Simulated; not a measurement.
K2S (anti-fluorite, Fm-3m), the unnamed program at the PBE level (PAW), all energies at zero smearing, with the estimated change up to a 700 eV cutoff added, with one set of potentials and settings (totals compare only within such a set). Cell of 3 atoms (2 K, 1 S): -3980.860 eV.

| element | reference phase | E (eV/atom) |
|---|---|---|
| K | Im-3m, 1 atoms in the cell | -1537.7858 |
| S | Fddd, 32 atoms in the cell | -902.0599 |

Formation energy per atom, worked out: (-3980.860 − 2×(-1537.7858) − 1×(-902.0599))/3 = -1.076 eV/atom (-104 kJ per mol of atoms), at 0 K, without zero-point energy or fitted corrections.

Measured, for comparison: ΔH_f (eV/atom) -1.31 [room temperature; 298 K; as given in Yubo Zhang, Daniil A. Kitchaev, Julia Yang et al., npj Computational Materials (2018), doi:10.1038/s41524-018-0065-z] against -1.08. The calculation is for a static lattice.

The PBE relaxation kept the symmetry of its start. The references are the lowest solids computed at this level, not always the standard phases.

Potentials: the later of the program's two PAW sets.
